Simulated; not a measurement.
## Ladder of methods for the enthalpy of formation of zinc-blende ZnSe

Reference value: -0.85 eV/atom (measured, 298 K, not corrected to a static lattice; as tabulated in Zhang et al. (2018), doi:10.1038/s41524-018-0065-z).

Put these levels in order of the enthalpy of formation that they give for zinc-blende ZnSe, smallest first: B3LYP (VWN-RPA form), PBE, r²SCAN+rVV10.

B3LYP (VWN-RPA form) (-0.914 eV/atom), r²SCAN+rVV10 (-0.828 eV/atom), PBE (-0.714 eV/atom)

Differences against the reference: PBE +0.136 eV/atom, r²SCAN+rVV10 +0.022 eV/atom, B3LYP (VWN-RPA form) -0.064 eV/atom.

The reference isn't brought to a static lattice, while the calculations are for one, so the differences are not the levels' errors alone.  Each level is taken at its own relaxed cell. The program's density-functional and Hartree–Fock values are scalar-relativistic unless marked +SOC, with PAW data made under PBE.

Differences are worked out from the printed values.
